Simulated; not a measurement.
# AlBH2 (singlet): from Hartree-Fock to the top rungs at distance B1–Al2 = 2.466 Å, 6-31G, part 2 of 2

Gaussian basis; 6-31G, core rule «outside noble gas», up to 6 orbitals frozen. The steps go on from the part before.

### Step 12. CASSCF and NEVPT2, 2 electrons in 2 orbitals

in.yaml reads:

```yaml
crystal:
  periodic: [false, false, false]
  atoms:
    - {symbol: B, position_ang: [0.000000, 0.000000, 1.637659]}
    - {symbol: Al, position_ang: [0.000000, 0.000000, -0.828341]}
    - {symbol: H, position_ang: [0.000000, 1.004980, 2.304295]}
    - {symbol: H, position_ang: [0.000000, -1.004980, 2.304295]}
basis:
  gaussian: {orbitals: 6-31G}
correlation: {method: sc_nevpt2, electrons: outside_noble_gas, active_space: {window: {electrons: 2, orbitals: 2}}}
```

Command:

```
> dft run in.yaml --threads 1 --pin off --events-out ev --progress --plain --max-ram 3968MiB --backend cpu
```

Standard output (excerpt; [...] marks lines left out):

```text
Functional definition: HF
  name "HF"
  cite "Fock, Z. Phys. 61, 126 (1930) doi:10.1007/BF01340294"
  parent pbe
[...]
328 factors; integrals over basis functions are off by at most 2.6e-4 eV
[...]
mean field -7282.95060525 eV, -267.6434981819 hartree, gradient 1.3e-6 eV, S^2 0.000000; 0 other end points of the search recorded, 0 dependent functions left out; unrestricted orbitals would lower it
reference -7282.95060525 eV, -267.6434981819 hartree; 10, 10 occupied and 16, 16 virtual orbitals, 328 factors
state -7283.33144278 eV, -267.6574937030 hartree
state -7283.33144278 eV, -267.6574937030 hartree; corrected -7285.12344433 eV, -267.7233485451 hartree
state -7283.28845739 eV, -267.6559140188 hartree
state -7283.28845739 eV, -267.6559140188 hartree; corrected -7285.09980693 eV, -267.7224798869 hartree
state -7283.33144278 eV, -267.6574937030 hartree; corrected -7285.12344433 eV, -267.7233485451 hartree
Total energy: -7285.12344433 eV, -267.7233485451 hartree
```

Run time: 0.34 s. Hardware: 1 thread of AMD EPYC 7R13, shared host.

From the report: 4 determinants; active occupations 1.96, 0.04.

### Step 13. CASSCF and MRCISD+Q, 8 electrons in 10 orbitals

in.yaml, as its differences from that of step 12:

```diff
@@ -9,2 +9,2 @@
   gaussian: {orbitals: 6-31G}
-correlation: {method: sc_nevpt2, electrons: outside_noble_gas, active_space: {window: {electrons: 2, orbitals: 2}}}
+correlation: {method: fic_mrcisd_q, electrons: outside_noble_gas, active_space: {window: {electrons: 8, orbitals: 10}, shells: [{species: Al, l: s, shell: 3}, {species: Al, l: p, shell: 3}, {species: B, l: s, shell: 2}, {species: B, l: p, shell: 2}, {species: H, l: s, shell: 1}]}}
```

Command:

```
> dft run in.yaml --threads 2 --pin off --events-out ev --progress --plain --max-ram 23808MiB --backend cuda --devices 0, --max-vram 18GiB
```

Standard output (excerpt; [...] marks lines left out):

```text
Functional definition: HF
  name "HF"
  cite "Fock, Z. Phys. 61, 126 (1930) doi:10.1007/BF01340294"
  parent pbe
[...]
559 factors; integrals over basis functions are off by at most 2.4e-7 eV
[...]
mean field -7282.95060671 eV, -267.6434982353 hartree, gradient 2.7e-6 eV, S^2 0.000000; 0 other end points of the search recorded, 0 dependent functions left out; unrestricted orbitals would lower it
reference -7282.95060671 eV, -267.6434982353 hartree; 10, 10 occupied and 16, 16 virtual orbitals, 559 factors
state -7285.12132193 eV, -267.7232705482 hartree
contracted CI cycle   1: correlation 0.00000000 eV, 0.0000000000 hartree, residual 5.71e0 eV
contracted CI cycle   2: correlation -0.70912594 eV, -0.0260598977 hartree, residual 1.46e0 eV
contracted CI cycle   3: correlation -0.75320008 eV, -0.0276795923 hartree, residual 3.23e-1 eV
contracted CI cycle   4: correlation -0.75540842 eV, -0.0277607476 hartree, residual 8.04e-2 eV
contracted CI cycle   5: correlation -0.75553800 eV, -0.0277655092 hartree, residual 1.97e-2 eV
contracted CI cycle   6: correlation -0.75554656 eV, -0.0277658241 hartree, residual 5.61e-3 eV
contracted CI cycle   7: correlation -0.75554726 eV, -0.0277658497 hartree, residual 1.72e-3 eV
contracted CI cycle   8: correlation -0.75554732 eV, -0.0277658520 hartree, residual 5.20e-4 eV
state -7285.12132193 eV, -267.7232705482 hartree; corrected -7285.89251420 eV, -267.7516113415 hartree
Total energy: -7285.89251420 eV, -267.7516113415 hartree
Checks for a lower state left out: starts, orbital_swaps
```

Wall time 4.8 s (1 × H100 (card shared with other runs) with 2 threads of AMD EPYC 7R13, shared host); peak host memory 0.87 GiB.

From the report: 11,148 determinants; active occupations 1.98, 1.98, 1.95, 1.90, 0.05, 0.05, 0.04, 0.02, 0.02, 0.02.

### Step 14. CASSCF and NEVPT4(SD), 8 electrons in 10 orbitals

in.yaml reads:

```yaml
crystal:
  periodic: [false, false, false]
  atoms:
    - {symbol: B, position_ang: [0.000000, 0.000000, 1.637659]}
    - {symbol: Al, position_ang: [0.000000, 0.000000, -0.828341]}
    - {symbol: H, position_ang: [0.000000, 1.004980, 2.304295]}
    - {symbol: H, position_ang: [0.000000, -1.004980, 2.304295]}
basis:
  gaussian: {orbitals: 6-31G}
correlation: {method: fic_nevpt4_sd, electrons: outside_noble_gas, active_space: {window: {electrons: 8, orbitals: 10}, shells: [{species: Al, l: s, shell: 3}, {species: Al, l: p, shell: 3}, {species: B, l: s, shell: 2}, {species: B, l: p, shell: 2}, {species: H, l: s, shell: 1}]}}
```

Same command.

Standard output:

```text
Functional definition: HF
  name "HF"
  cite "Fock, Z. Phys. 61, 126 (1930) doi:10.1007/BF01340294"
  parent pbe
  exchange = exact_x
  correlation = 0
559 factors; integrals over basis functions are off by at most 2.4e-7 eV
mean field evaluation 1: about -7282.3193 eV, gradient 9.4e0 eV
mean field evaluation 2: about -7282.3169 eV, gradient 9.4e0 eV
mean field evaluation 4: about -7282.9459 eV, gradient 8.0e-1 eV
mean field evaluation 8: about -7282.9506 eV, gradient 4.3e-4 eV
mean field -7282.95060671 eV, -267.6434982353 hartree, gradient 2.7e-6 eV, S^2 0.000000; 0 other end points of the search recorded, 0 dependent functions left out; unrestricted orbitals would lower it
reference -7282.95060671 eV, -267.6434982353 hartree; 10, 10 occupied and 16, 16 virtual orbitals, 559 factors
state -7285.12132193 eV, -267.7232705482 hartree
state -7285.12132193 eV, -267.7232705482 hartree; corrected -7285.85881699 eV, -267.7503729919 hartree
Total energy: -7285.85881699 eV, -267.7503729919 hartree
Checks for a lower state left out: starts, orbital_swaps
```

Run time: 4.3 s. Hardware: 1 × H100 (card shared with other runs) with 2 threads of AMD EPYC 7R13, shared host; peak host memory 0.87 GiB.

From the report: 11,148 determinants; active occupations 1.98, 1.98, 1.95, 1.90, 0.05, 0.05, 0.04, 0.02, 0.02, 0.02.

### Step 15. CASSCF and NEVPT2, 8 electrons in 10 orbitals

in.yaml reads:

```yaml
crystal:
  periodic: [false, false, false]
  atoms:
    - {symbol: B, position_ang: [0.000000, 0.000000, 1.637659]}
    - {symbol: Al, position_ang: [0.000000, 0.000000, -0.828341]}
    - {symbol: H, position_ang: [0.000000, 1.004980, 2.304295]}
    - {symbol: H, position_ang: [0.000000, -1.004980, 2.304295]}
basis:
  gaussian: {orbitals: 6-31G}
correlation: {method: sc_nevpt2, electrons: outside_noble_gas, active_space: {window: {electrons: 8, orbitals: 10}, shells: [{species: Al, l: s, shell: 3}, {species: Al, l: p, shell: 3}, {species: B, l: s, shell: 2}, {species: B, l: p, shell: 2}, {species: H, l: s, shell: 1}]}}
```

Launched as before.

Standard output:

```text
Functional definition: HF
  name "HF"
  cite "Fock, Z. Phys. 61, 126 (1930) doi:10.1007/BF01340294"
  parent pbe
  exchange = exact_x
  correlation = 0
559 factors; integrals over basis functions are off by at most 2.4e-7 eV
mean field evaluation 1: about -7282.3193 eV, gradient 9.4e0 eV
mean field evaluation 2: about -7282.3169 eV, gradient 9.4e0 eV
mean field evaluation 4: about -7282.9459 eV, gradient 8.0e-1 eV
mean field evaluation 8: about -7282.9506 eV, gradient 4.3e-4 eV
mean field -7282.95060671 eV, -267.6434982353 hartree, gradient 2.7e-6 eV, S^2 0.000000; 0 other end points of the search recorded, 0 dependent functions left out; unrestricted orbitals would lower it
reference -7282.95060671 eV, -267.6434982353 hartree; 10, 10 occupied and 16, 16 virtual orbitals, 559 factors
state -7285.12132193 eV, -267.7232705482 hartree
state -7285.12132193 eV, -267.7232705482 hartree; corrected -7285.66957414 eV, -267.7434184454 hartree
Total energy: -7285.66957414 eV, -267.7434184454 hartree
Checks for a lower state left out: starts, orbital_swaps
```

It took 3.2 s on 1 × H100 (card shared with other runs) with 2 threads of AMD EPYC 7R13, shared host; peak host memory 0.78 GiB.

From the report: 11,148 determinants; active occupations 1.98, 1.98, 1.95, 1.90, 0.05, 0.05, 0.04, 0.02, 0.02, 0.02.

### Step 16. Full CI

in.yaml reads:

```yaml
crystal:
  periodic: [false, false, false]
  atoms:
    - {symbol: B, position_ang: [0.000000, 0.000000, 1.637659]}
    - {symbol: Al, position_ang: [0.000000, 0.000000, -0.828341]}
    - {symbol: H, position_ang: [0.000000, 1.004980, 2.304295]}
    - {symbol: H, position_ang: [0.000000, -1.004980, 2.304295]}
basis:
  gaussian: {orbitals: 6-31G}
correlation: {method: fci, electrons: outside_noble_gas}
```

The command is unchanged.

Standard output:

```text
Functional definition: HF
  name "HF"
  cite "Fock, Z. Phys. 61, 126 (1930) doi:10.1007/BF01340294"
  parent pbe
  exchange = exact_x
  correlation = 0
559 factors; integrals over basis functions are off by at most 2.4e-7 eV
mean field evaluation 1: about -7282.3193 eV, gradient 9.4e0 eV
mean field evaluation 2: about -7282.3169 eV, gradient 9.4e0 eV
mean field evaluation 4: about -7282.9459 eV, gradient 8.0e-1 eV
mean field evaluation 8: about -7282.9506 eV, gradient 4.3e-4 eV
mean field -7282.95060671 eV, -267.6434982353 hartree, gradient 2.7e-6 eV, S^2 0.000000; 0 other end points of the search recorded, 0 dependent functions left out; unrestricted orbitals would lower it
6 core orbitals not correlated: weight in the atoms' cores, before any rotation towards them, 1.000 or more for the frozen orbitals, at most 0.000 for the correlated occupied ones
reference -7282.95060671 eV, -267.6434982353 hartree; 4, 4 occupied and 16, 16 virtual orbitals, 559 factors
state -7285.90303648 eV, -267.7519980282 hartree
Total energy: -7285.90303648 eV, -267.7519980282 hartree
```

It took 2.2 s on 1 × H100 (card shared with other runs) with 2 threads of AMD EPYC 7R13, shared host; peak host memory 0.78 GiB.

From the report: 5,884,777 determinants, symmetry A1.

### Step 17. How many determinants matter

Natural occupations of the FCI state about the gap (report; correlated orbitals 1 to 10): 1.972, 1.967, 1.939, 1.887, 0.052, 0.047, 0.045, 0.023, 0.020, 0.018. The count of effectively unpaired electrons, Σ n²(2 − n)², is 0.10; a single determinant of this spin has 0.

### Step 18. All levels against the top one

The yardstick is full CI for this spin, exact in this basis with these frozen cores. Rows without a time come out of other runs: HF, MP2 and CCSD of CCSD(T), CCSDT of CCSDT(Q), CASSCF and MRCISD of the multireference runs. The times of RCCSD(T) include forces.

Differences are taken before rounding.

```csv
method,energy from the lowest RHF (kJ/mol),from FCI (kJ/mol),time
RHF,0.0,+284.9,
UHF,-4.5,+280.4,0.51 s
RMP2,-201.0,+83.9,
CISD,-260.5,+24.4,0.39 s
RCCSD,-278.2,+6.6,
RCCSD(T),-283.0,+1.9,0.37 s
BCCD(T),-283.0,+1.9,0.3 s
RCCSDT,-284.4,+0.4,
RCCSDT(Q),-284.7,+0.1,0.72 s
RCCSDTQ,-284.8,0.0,7.5 s
CASSCF pair,-36.7,+248.1,
NEVPT2 pair,-209.6,+75.2,0.34 s
MRCISD pair,-266.5,+18.3,
MRCISD+Q pair,-285.9,-1.1,0.64 s
CASSCF valence,-209.4,+75.4,
NEVPT2 valence,-262.3,+22.5,3.2 s (GPU)
NEVPT4(SD) valence,-280.6,+4.3,4.3 s (GPU)
MRCISD valence,-282.3,+2.5,
MRCISD+Q valence,-283.9,+1.0,4.8 s (GPU)
FCI,-284.9,0,2.2 s (GPU)
```

Some runs used a GPU and others CPU threads alone; cost is compared among the CPU runs only.

Among the levels timed on like hardware, those that no quicker one beats, quickest first: BCCD(T) (0.3 s, +1.9 kJ/mol); MRCISD+Q pair (0.64 s, -1.1 kJ/mol); RCCSDT(Q) (0.72 s, +0.1 kJ/mol); RCCSDTQ (7.5 s, 0.0 kJ/mol).

Not comparable, so not listed: CCSD(T) on UHF; CCSDT(Q) on UHF; CCSDTQ on UHF (they don't share determinant, frozen orbitals or solution with the rows shown, or repeat one).

### Step 19. Outcome

This closing draws on all 2 parts.

| quantity | value |
| --- | --- |
| FCI below the RHF energy | -2.9524 eV |
| RMP2 from FCI | +83.9 kJ/mol |
| RCCSD from FCI | +6.6 kJ/mol |
| RCCSD(T) from FCI | +1.9 kJ/mol |
| RCCSDT(Q) from FCI | +0.1 kJ/mol |
| NEVPT2 pair from FCI | +75.2 kJ/mol |
| MRCISD+Q pair from FCI | -1.1 kJ/mol |
| NEVPT2 valence from FCI | +22.5 kJ/mol |
| levels within 1 kcal/mol (43 meV) | RCCSD(T), BCCD(T), RCCSDT, RCCSDT(Q), RCCSDTQ, MRCISD+Q pair, MRCISD valence, MRCISD+Q valence |
| T1 diagnostic | 0.013 |
| effectively unpaired electrons | 0.10 |

RCCSD(T) lands +1.9 kJ/mol from the yardstick (0.7 % of the correlation energy). MRCISD+Q pair falls below full CI: the +Q correction isn't variational, and the cores differ from full CI's. One determinant dominates. Of the multireference levels listed MRCISD+Q valence comes nearest in total energy (+1.0 kJ/mol), which doesn't show that its space is the better one. These misses are within one basis, not against nature.

For cost: RCCSDTQ gets within 0.0 kJ/mol in 7.5 s; the quickest level in the cost chart, BCCD(T), takes 0.3 s and misses by 1.9 kJ/mol.
